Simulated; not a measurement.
**NaB+ (doublet): PBE-QIDH, RPA-PBE over a scan of the distance B1–Na2, cc-pVQZ**

How well do these functionals follow the top wave-function level for NaB+ (doublet) over a scan of the distance B1–Na2?

Computed with an electronic-structure code, Gaussian basis. Level: cc-pVQZ, all electrons in the functionals, frozen cores in the correlation of double hybrids and RPA.

To be run: PBE-QIDH, RPA-PBE, at 2.269 Å; 2.580 Å; 2.860 Å; 3.160 Å; 3.477 Å; 3.996 Å; 4.560 Å; 5.325 Å; 6.303 Å; 7.718 Å; 9.603 Å.

47 further runs of the same task are left out: 16 for a known fault of the program, 28 that didn't finish, 3 set aside as unsound or not needed.

## Step 1: What is computed

The geometry derives from a PBE0/def2-TZVP stationary point (not a proven minimum). One bond is set to the value named and the two fragments are kept rigid.

2 atoms, charge 1, spin multiplicity 2.

Atoms are counted from 1 here; the program's logs count them from 0.

Bond lengths: B1–Na2 2.860 Å.

No dispersion term is added.

The geometry shown and the zero of energy belong to the point 2.860 Å. The yardstick, UCCSD(T), and other wave-function levels (R restricted, U unrestricted, valence and pair active spaces) come from earlier runs.

## Step 2: PBE-QIDH, 2.269 Å

Input file in.yaml:

```yaml
crystal:
  periodic: [false, false, false]
  atoms:
    - {symbol: B, position_ang: [0.000000, 0.000000, 0.000000]}
    - {symbol: Na, position_ang: [0.000000, 0.000000, 2.269000]}
basis:
  gaussian: {orbitals: cc-pVQZ}
total_charge: 1
magnetization: {spin_polarized: true, initial_magnetization: 1}
hamiltonian: {xc: {name: PBE-QIDH}}
correlation: {electrons: outside_noble_gas}
```

On the command line:

```console
$ dft run in.yaml --threads 1 --pin off --events-out ev --progress --plain --max-ram 2393MiB
```

Log:

```text
Functional definition: PBE-QIDH
  name "PBE-QIDH"
  cite "Brémond, Sancho-García, Pérez-Jiménez & Adamo, J. Chem. Phys. 141, 031101 (2014) doi:10.1063/1.4890314"
  cite "Perdew, Burke & Ernzerhof, Phys. Rev. Lett. 77, 3865 (1996) doi:10.1103/PhysRevLett.77.3865"
  parameter a = 3^(-1/3)
  parameter c = 1/3
  exchange = (1 - a)*pbe_x + a*exact_x
  correlation = (1 - c)*pbe_c + c*(mp2_os + mp2_ss)
674 factors; integrals over basis functions are off by at most 1.1e-3 eV
mean field evaluation 1: about -5074.5633 eV, gradient 6.7e0 eV
mean field evaluation 2: about -5074.5659 eV, gradient 6.7e0 eV
mean field evaluation 4: about -5074.9060 eV, gradient 4.3e-1 eV
mean field evaluation 8: about -5074.9106 eV, gradient 1.1e-2 eV
mean field evaluation 16: about -5074.9106 eV, gradient 1.4e-6 eV
mean field -5074.91056802 eV, -186.4995234767 hartree, gradient 1.4e-6 eV, S^2 0.755987; 4 other end points of the search recorded, 0 dependent functions left out
6 core orbitals not correlated: weight in the atoms' cores, before any rotation towards them, 1.000 or more for the frozen orbitals, at most 0.000 for the correlated occupied ones
reference -5074.91057960 eV, -186.4995239024 hartree; 2, 1 occupied and 106, 107 virtual orbitals, 674 factors
second order -1.47293724 eV of doubles, -0.00000000 eV of singles
Total energy: -5075.40155868 eV, -186.5175670508 hartree
```

It took 6 s on 1 thread of Arm Neoverse V1, shared host.

From the report: ⟨S²⟩ of the determinant 0.756 (pure doublet: 0.75).

## Step 3: PBE-QIDH, 2.580 Å

in.yaml, as its differences from that of step 2:

```diff
@@ -4,3 +4,3 @@
     - {symbol: B, position_ang: [0.000000, 0.000000, 0.000000]}
-    - {symbol: Na, position_ang: [0.000000, 0.000000, 2.269000]}
+    - {symbol: Na, position_ang: [0.000000, 0.000000, 2.580000]}
 basis:
```

The command is unchanged.

Log, cut to the lines that bear on the results:

```text
Functional definition: PBE-QIDH
  name "PBE-QIDH"
  cite "Brémond, Sancho-García, Pérez-Jiménez & Adamo, J. Chem. Phys. 141, 031101 (2014) doi:10.1063/1.4890314"
  cite "Perdew, Burke & Ernzerhof, Phys. Rev. Lett. 77, 3865 (1996) doi:10.1103/PhysRevLett.77.3865"
[...]
676 factors; integrals over basis functions are off by at most 6.1e-4 eV
[...]
mean field -5075.28680380 eV, -186.5133498868 hartree, gradient 1.9e-6 eV, S^2 0.756778; 4 other end points of the search recorded, 0 dependent functions left out
6 core orbitals not correlated: weight in the atoms' cores, before any rotation towards them, 1.000 or more for the frozen orbitals, at most 0.000 for the correlated occupied ones
reference -5075.28681603 eV, -186.5133503363 hartree; 2, 1 occupied and 106, 107 virtual orbitals, 676 factors
second order -1.46953266 eV of doubles, -0.00000000 eV of singles
Total energy: -5075.77666025 eV, -186.5313517794 hartree
```

It took 5.5 s on 1 thread of Arm Neoverse V1, shared host.

From the report: ⟨S²⟩ of the determinant 0.757 (pure doublet: 0.75).

## Step 4: PBE-QIDH, 2.860 Å

in.yaml, as its differences from that of step 3:

```diff
@@ -4,3 +4,3 @@
     - {symbol: B, position_ang: [0.000000, 0.000000, 0.000000]}
-    - {symbol: Na, position_ang: [0.000000, 0.000000, 2.580000]}
+    - {symbol: Na, position_ang: [0.000000, 0.000000, 2.860400]}
 basis:
```

Launched as before.

Log, cut to the lines that bear on the results:

```text
Functional definition: PBE-QIDH
  name "PBE-QIDH"
  cite "Brémond, Sancho-García, Pérez-Jiménez & Adamo, J. Chem. Phys. 141, 031101 (2014) doi:10.1063/1.4890314"
  cite "Perdew, Burke & Ernzerhof, Phys. Rev. Lett. 77, 3865 (1996) doi:10.1103/PhysRevLett.77.3865"
[...]
676 factors; integrals over basis functions are off by at most 6.7e-4 eV
[...]
mean field -5075.35085354 eV, -186.5157036713 hartree, gradient 2.2e-6 eV, S^2 0.757393; 4 other end points of the search recorded, 0 dependent functions left out
6 core orbitals not correlated: weight in the atoms' cores, before any rotation towards them, 1.000 or more for the frozen orbitals, at most 0.000 for the correlated occupied ones
reference -5075.35086658 eV, -186.5157041505 hartree; 2, 1 occupied and 106, 107 virtual orbitals, 676 factors
second order -1.47381428 eV of doubles, -0.00000000 eV of singles
Total energy: -5075.84213801 eV, -186.5337580424 hartree
```

Wall time 6 s (1 thread of Arm Neoverse V1, shared host).

From the report: ⟨S²⟩ of the determinant 0.757 (pure doublet: 0.75).

## Step 5: PBE-QIDH, 3.160 Å

in.yaml, as its differences from that of step 4:

```diff
@@ -4,3 +4,3 @@
     - {symbol: B, position_ang: [0.000000, 0.000000, 0.000000]}
-    - {symbol: Na, position_ang: [0.000000, 0.000000, 2.860400]}
+    - {symbol: Na, position_ang: [0.000000, 0.000000, 3.160000]}
 basis:
```

The command is unchanged.

Log, cut to the lines that bear on the results:

```text
Functional definition: PBE-QIDH
  name "PBE-QIDH"
  cite "Brémond, Sancho-García, Pérez-Jiménez & Adamo, J. Chem. Phys. 141, 031101 (2014) doi:10.1063/1.4890314"
  cite "Perdew, Burke & Ernzerhof, Phys. Rev. Lett. 77, 3865 (1996) doi:10.1103/PhysRevLett.77.3865"
[...]
674 factors; integrals over basis functions are off by at most 9.0e-4 eV
[...]
mean field -5075.30910372 eV, -186.5141693938 hartree, gradient 3.1e-6 eV, S^2 0.757732; 4 other end points of the search recorded, 0 dependent functions left out
6 core orbitals not correlated: weight in the atoms' cores, before any rotation towards them, 1.000 or more for the frozen orbitals, at most 0.000 for the correlated occupied ones
reference -5075.30911772 eV, -186.5141699081 hartree; 2, 1 occupied and 106, 107 virtual orbitals, 674 factors
second order -1.48090507 eV of doubles, -0.00000000 eV of singles
Total energy: -5075.80275274 eV, -186.5323106606 hartree
```

Run time: 6 s. Hardware: 1 thread of Arm Neoverse V1, shared host.

From the report: ⟨S²⟩ of the determinant 0.758 (pure doublet: 0.75).

From 2.860 Å: +3.8 kJ/mol.

## Step 6: PBE-QIDH, 3.477 Å

in.yaml, as its differences from that of step 5:

```diff
@@ -4,3 +4,3 @@
     - {symbol: B, position_ang: [0.000000, 0.000000, 0.000000]}
-    - {symbol: Na, position_ang: [0.000000, 0.000000, 3.160000]}
+    - {symbol: Na, position_ang: [0.000000, 0.000000, 3.477000]}
 basis:
```

Same command.

Log, cut to the lines that bear on the results:

```text
Functional definition: PBE-QIDH
  name "PBE-QIDH"
  cite "Brémond, Sancho-García, Pérez-Jiménez & Adamo, J. Chem. Phys. 141, 031101 (2014) doi:10.1063/1.4890314"
  cite "Perdew, Burke & Ernzerhof, Phys. Rev. Lett. 77, 3865 (1996) doi:10.1103/PhysRevLett.77.3865"
[...]
672 factors; integrals over basis functions are off by at most 1.1e-3 eV
[...]
mean field -5075.22460844 eV, -186.5110642495 hartree, gradient 3.3e-6 eV, S^2 0.757739; 4 other end points of the search recorded, 0 dependent functions left out
6 core orbitals not correlated: weight in the atoms' cores, before any rotation towards them, 1.000 or more for the frozen orbitals, at most 0.000 for the correlated occupied ones
reference -5075.22462343 eV, -186.5110648001 hartree; 2, 1 occupied and 106, 107 virtual orbitals, 672 factors
second order -1.48830425 eV of doubles, -0.00000000 eV of singles
Total energy: -5075.72072484 eV, -186.5292961909 hartree
```

Wall time 5.5 s (1 thread of Arm Neoverse V1, shared host).

From the report: ⟨S²⟩ of the determinant 0.758 (pure doublet: 0.75).

From 2.860 Å: +11.7 kJ/mol.

## Step 7: PBE-QIDH, 3.996 Å

in.yaml, as its differences from that of step 6:

```diff
@@ -4,3 +4,3 @@
     - {symbol: B, position_ang: [0.000000, 0.000000, 0.000000]}
-    - {symbol: Na, position_ang: [0.000000, 0.000000, 3.477000]}
+    - {symbol: Na, position_ang: [0.000000, 0.000000, 3.996000]}
 basis:
```

The command is unchanged.

Log, cut to the lines that bear on the results:

```text
Functional definition: PBE-QIDH
  name "PBE-QIDH"
  cite "Brémond, Sancho-García, Pérez-Jiménez & Adamo, J. Chem. Phys. 141, 031101 (2014) doi:10.1063/1.4890314"
  cite "Perdew, Burke & Ernzerhof, Phys. Rev. Lett. 77, 3865 (1996) doi:10.1103/PhysRevLett.77.3865"
[...]
672 factors; integrals over basis functions are off by at most 8.9e-4 eV
[...]
mean field -5075.08463053 eV, -186.5059201559 hartree, gradient 3.2e-6 eV, S^2 0.757413; 4 other end points of the search recorded, 0 dependent functions left out
6 core orbitals not correlated: weight in the atoms' cores, before any rotation towards them, 1.000 or more for the frozen orbitals, at most 0.000 for the correlated occupied ones
reference -5075.08464662 eV, -186.5059207473 hartree; 2, 1 occupied and 106, 107 virtual orbitals, 672 factors
second order -1.49706294 eV of doubles, -0.00000000 eV of singles
Total energy: -5075.58366760 eV, -186.5242594301 hartree
```

It took 6 s on 1 thread of Arm Neoverse V1, shared host.

From the report: ⟨S²⟩ of the determinant 0.757 (pure doublet: 0.75).

From 2.860 Å: +24.9 kJ/mol.

## Step 8: PBE-QIDH, 4.560 Å

in.yaml, as its differences from that of step 7:

```diff
@@ -4,3 +4,3 @@
     - {symbol: B, position_ang: [0.000000, 0.000000, 0.000000]}
-    - {symbol: Na, position_ang: [0.000000, 0.000000, 3.996000]}
+    - {symbol: Na, position_ang: [0.000000, 0.000000, 4.560000]}
 basis:
```

The command is unchanged.

Log, cut to the lines that bear on the results:

```text
Functional definition: PBE-QIDH
  name "PBE-QIDH"
  cite "Brémond, Sancho-García, Pérez-Jiménez & Adamo, J. Chem. Phys. 141, 031101 (2014) doi:10.1063/1.4890314"
  cite "Perdew, Burke & Ernzerhof, Phys. Rev. Lett. 77, 3865 (1996) doi:10.1103/PhysRevLett.77.3865"
[...]
672 factors; integrals over basis functions are off by at most 5.6e-4 eV
[...]
mean field -5074.97263930 eV, -186.5018045542 hartree, gradient 4.1e-6 eV, S^2 0.757144; 6 other end points of the search recorded, 0 dependent functions left out
6 core orbitals not correlated: weight in the atoms' cores, before any rotation towards them, 1.000 or more for the frozen orbitals, at most 0.000 for the correlated occupied ones
reference -5074.97265547 eV, -186.5018051486 hartree; 2, 1 occupied and 106, 107 virtual orbitals, 672 factors
second order -1.50150003 eV of doubles, -0.00000000 eV of singles
Total energy: -5075.47315548 eV, -186.5201981847 hartree
```

Run time: 7 s. Hardware: 1 thread of Arm Neoverse V1, shared host.

From the report: ⟨S²⟩ of the determinant 0.757 (pure doublet: 0.75).

From 2.860 Å: +35.6 kJ/mol.

## Step 9: PBE-QIDH, 5.325 Å

in.yaml, as its differences from that of step 8:

```diff
@@ -4,3 +4,3 @@
     - {symbol: B, position_ang: [0.000000, 0.000000, 0.000000]}
-    - {symbol: Na, position_ang: [0.000000, 0.000000, 4.560000]}
+    - {symbol: Na, position_ang: [0.000000, 0.000000, 5.325000]}
 basis:
```

The command is unchanged.

Log, cut to the lines that bear on the results:

```text
Functional definition: PBE-QIDH
  name "PBE-QIDH"
  cite "Brémond, Sancho-García, Pérez-Jiménez & Adamo, J. Chem. Phys. 141, 031101 (2014) doi:10.1063/1.4890314"
  cite "Perdew, Burke & Ernzerhof, Phys. Rev. Lett. 77, 3865 (1996) doi:10.1103/PhysRevLett.77.3865"
[...]
672 factors; integrals over basis functions are off by at most 5.2e-4 eV
[...]
mean field -5074.88510769 eV, -186.4985878269 hartree, gradient 2.6e-6 eV, S^2 0.757070; 6 other end points of the search recorded, 0 dependent functions left out
6 core orbitals not correlated: weight in the atoms' cores, before any rotation towards them, 1.000 or more for the frozen orbitals, at most 0.000 for the correlated occupied ones
reference -5074.88512277 eV, -186.4985883811 hartree; 2, 1 occupied and 106, 107 virtual orbitals, 672 factors
second order -1.50313622 eV of doubles, -0.00000000 eV of singles
Total energy: -5075.38616818 eV, -186.5170014602 hartree
```

Wall time 9.5 s (1 thread of Arm Neoverse V1, shared host).

From the report: ⟨S²⟩ of the determinant 0.757 (pure doublet: 0.75).

From 2.860 Å: +44.0 kJ/mol.

## Step 10: PBE-QIDH, 6.303 Å

in.yaml, as its differences from that of step 9:

```diff
@@ -4,3 +4,3 @@
     - {symbol: B, position_ang: [0.000000, 0.000000, 0.000000]}
-    - {symbol: Na, position_ang: [0.000000, 0.000000, 5.325000]}
+    - {symbol: Na, position_ang: [0.000000, 0.000000, 6.303000]}
 basis:
```

The command is unchanged.

Log, cut to the lines that bear on the results:

```text
Functional definition: PBE-QIDH
  name "PBE-QIDH"
  cite "Brémond, Sancho-García, Pérez-Jiménez & Adamo, J. Chem. Phys. 141, 031101 (2014) doi:10.1063/1.4890314"
  cite "Perdew, Burke & Ernzerhof, Phys. Rev. Lett. 77, 3865 (1996) doi:10.1103/PhysRevLett.77.3865"
[...]
672 factors; integrals over basis functions are off by at most 4.6e-4 eV
[...]
mean field -5074.83324874 eV, -186.4966820459 hartree, gradient 7.1e-6 eV, S^2 0.757107; 6 other end points of the search recorded, 0 dependent functions left out
6 core orbitals not correlated: weight in the atoms' cores, before any rotation towards them, 1.000 or more for the frozen orbitals, at most 0.000 for the correlated occupied ones
reference -5074.83326353 eV, -186.4966825892 hartree; 2, 1 occupied and 106, 107 virtual orbitals, 672 factors
second order -1.50363639 eV of doubles, -0.00000000 eV of singles
Total energy: -5075.33447566 eV, -186.5151017952 hartree
```

It took 9 s on 1 thread of Arm Neoverse V1, shared host.

From the report: ⟨S²⟩ of the determinant 0.757 (pure doublet: 0.75).

From 2.860 Å: +49.0 kJ/mol.

## Step 11: PBE-QIDH, 7.718 Å

in.yaml, as its differences from that of step 10:

```diff
@@ -4,3 +4,3 @@
     - {symbol: B, position_ang: [0.000000, 0.000000, 0.000000]}
-    - {symbol: Na, position_ang: [0.000000, 0.000000, 6.303000]}
+    - {symbol: Na, position_ang: [0.000000, 0.000000, 7.718000]}
 basis:
```

The command is unchanged.

Log, cut to the lines that bear on the results:

```text
Functional definition: PBE-QIDH
  name "PBE-QIDH"
  cite "Brémond, Sancho-García, Pérez-Jiménez & Adamo, J. Chem. Phys. 141, 031101 (2014) doi:10.1063/1.4890314"
  cite "Perdew, Burke & Ernzerhof, Phys. Rev. Lett. 77, 3865 (1996) doi:10.1103/PhysRevLett.77.3865"
[...]
672 factors; integrals over basis functions are off by at most 4.3e-4 eV
[...]
mean field -5074.80268507 eV, -186.4955588514 hartree, gradient 4.4e-7 eV, S^2 0.757143; 6 other end points of the search recorded, 0 dependent functions left out
6 core orbitals not correlated: weight in the atoms' cores, before any rotation towards them, 1.000 or more for the frozen orbitals, at most 0.000 for the correlated occupied ones
reference -5074.80270104 eV, -186.4955594384 hartree; 2, 1 occupied and 106, 107 virtual orbitals, 672 factors
second order -1.50418657 eV of doubles, -0.00000000 eV of singles
Total energy: -5075.30409656 eV, -186.5139853840 hartree
```

It took 8.5 s on 1 thread of Arm Neoverse V1, shared host.

From the report: ⟨S²⟩ of the determinant 0.757 (pure doublet: 0.75).

From 2.860 Å: +51.9 kJ/mol.

## Step 12: PBE-QIDH, 9.603 Å

in.yaml, as its differences from that of step 11:

```diff
@@ -4,3 +4,3 @@
     - {symbol: B, position_ang: [0.000000, 0.000000, 0.000000]}
-    - {symbol: Na, position_ang: [0.000000, 0.000000, 7.718000]}
+    - {symbol: Na, position_ang: [0.000000, 0.000000, 9.603000]}
 basis:
```

The command is unchanged.

Log, cut to the lines that bear on the results:

```text
Functional definition: PBE-QIDH
  name "PBE-QIDH"
  cite "Brémond, Sancho-García, Pérez-Jiménez & Adamo, J. Chem. Phys. 141, 031101 (2014) doi:10.1063/1.4890314"
  cite "Perdew, Burke & Ernzerhof, Phys. Rev. Lett. 77, 3865 (1996) doi:10.1103/PhysRevLett.77.3865"
[...]
672 factors; integrals over basis functions are off by at most 5.3e-4 eV
[...]
mean field -5074.78748085 eV, -186.4950001068 hartree, gradient 3.7e-7 eV, S^2 0.757170; 6 other end points of the search recorded, 0 dependent functions left out
6 core orbitals not correlated: weight in the atoms' cores, before any rotation towards them, 1.000 or more for the frozen orbitals, at most 0.000 for the correlated occupied ones
reference -5074.78749289 eV, -186.4950005493 hartree; 2, 1 occupied and 106, 107 virtual orbitals, 672 factors
second order -1.50466353 eV of doubles, -0.00000000 eV of singles
Total energy: -5075.28904740 eV, -186.5134323376 hartree
```

It took 9 s on 1 thread of Arm Neoverse V1, shared host.

From the report: ⟨S²⟩ of the determinant 0.757 (pure doublet: 0.75).

From 2.860 Å: +53.4 kJ/mol.

## Step 13: RPA-PBE, 2.269 Å

Input file in.yaml:

```yaml
crystal:
  periodic: [false, false, false]
  atoms:
    - {symbol: B, position_ang: [0.000000, 0.000000, 0.000000]}
    - {symbol: Na, position_ang: [0.000000, 0.000000, 2.269000]}
basis:
  gaussian: {orbitals: cc-pVQZ}
total_charge: 1
magnetization: {spin_polarized: true, initial_magnetization: 1}
hamiltonian: {xc: {name: PBE}}
correlation: {method: rpa, electrons: outside_noble_gas}
```

Same command.

Log, cut to the lines that bear on the results:

```text
Functional definition: PBE
  name "PBE"
  cite "Perdew, Burke & Ernzerhof, Phys. Rev. Lett. 77, 3865 (1996) doi:10.1103/PhysRevLett.77.3865"
  parent pbe
[...]
674 factors; integrals over basis functions are off by at most 1.1e-3 eV
[...]
mean field -5077.38999222 eV, -186.5906406354 hartree, gradient 1.4e-6 eV, S^2 0.752618; 7 other end points of the search recorded, 0 dependent functions left out
6 core orbitals not correlated: weight in the atoms' cores, before any rotation towards them, 0.999 or more for the frozen orbitals, at most 0.000 for the correlated occupied ones
reference -5066.80533558 eV, -186.2016616784 hartree; 2, 1 occupied and 106, 107 virtual orbitals, 674 factors
Total energy: -5070.37815754 eV, -186.3329604637 hartree
```

Run time: 12 s. Hardware: 1 thread of Arm Neoverse V1, shared host.

From the report: ⟨S²⟩ of the determinant 0.753 (pure doublet: 0.75).

## Step 14: RPA-PBE, 2.580 Å

in.yaml, as its differences from that of step 13:

```diff
@@ -4,3 +4,3 @@
     - {symbol: B, position_ang: [0.000000, 0.000000, 0.000000]}
-    - {symbol: Na, position_ang: [0.000000, 0.000000, 2.269000]}
+    - {symbol: Na, position_ang: [0.000000, 0.000000, 2.580000]}
 basis:
```

Same command.

Log, cut to the lines that bear on the results:

```text
Functional definition: PBE
  name "PBE"
  cite "Perdew, Burke & Ernzerhof, Phys. Rev. Lett. 77, 3865 (1996) doi:10.1103/PhysRevLett.77.3865"
  parent pbe
[...]
676 factors; integrals over basis functions are off by at most 6.1e-4 eV
[...]
mean field -5077.74496075 eV, -186.6036854884 hartree, gradient 1.8e-6 eV, S^2 0.752931; 7 other end points of the search recorded, 0 dependent functions left out
6 core orbitals not correlated: weight in the atoms' cores, before any rotation towards them, 1.000 or more for the frozen orbitals, at most 0.000 for the correlated occupied ones
reference -5067.21595327 eV, -186.2167516004 hartree; 2, 1 occupied and 106, 107 virtual orbitals, 676 factors
Total energy: -5070.78480087 eV, -186.3479043304 hartree
```

Wall time 11 s (1 thread of Arm Neoverse V1, shared host).

From the report: ⟨S²⟩ of the determinant 0.753 (pure doublet: 0.75).

## Step 15: RPA-PBE, 2.860 Å

in.yaml, as its differences from that of step 14:

```diff
@@ -4,3 +4,3 @@
     - {symbol: B, position_ang: [0.000000, 0.000000, 0.000000]}
-    - {symbol: Na, position_ang: [0.000000, 0.000000, 2.580000]}
+    - {symbol: Na, position_ang: [0.000000, 0.000000, 2.860400]}
 basis:
```

Launched as before.

Log, cut to the lines that bear on the results:

```text
Functional definition: PBE
  name "PBE"
  cite "Perdew, Burke & Ernzerhof, Phys. Rev. Lett. 77, 3865 (1996) doi:10.1103/PhysRevLett.77.3865"
  parent pbe
[...]
676 factors; integrals over basis functions are off by at most 6.7e-4 eV
[...]
mean field -5077.81078122 eV, -186.6061043459 hartree, gradient 3.6e-6 eV, S^2 0.753125; 7 other end points of the search recorded, 0 dependent functions left out
6 core orbitals not correlated: weight in the atoms' cores, before any rotation towards them, 1.000 or more for the frozen orbitals, at most 0.000 for the correlated occupied ones
reference -5067.28828740 eV, -186.2194098307 hartree; 2, 1 occupied and 106, 107 virtual orbitals, 676 factors
Total energy: -5070.87420802 eV, -186.3511899826 hartree
```

It took 11 s on 1 thread of Arm Neoverse V1, shared host.

From the report: ⟨S²⟩ of the determinant 0.753 (pure doublet: 0.75).

(Part 1 of 2 ends here.)
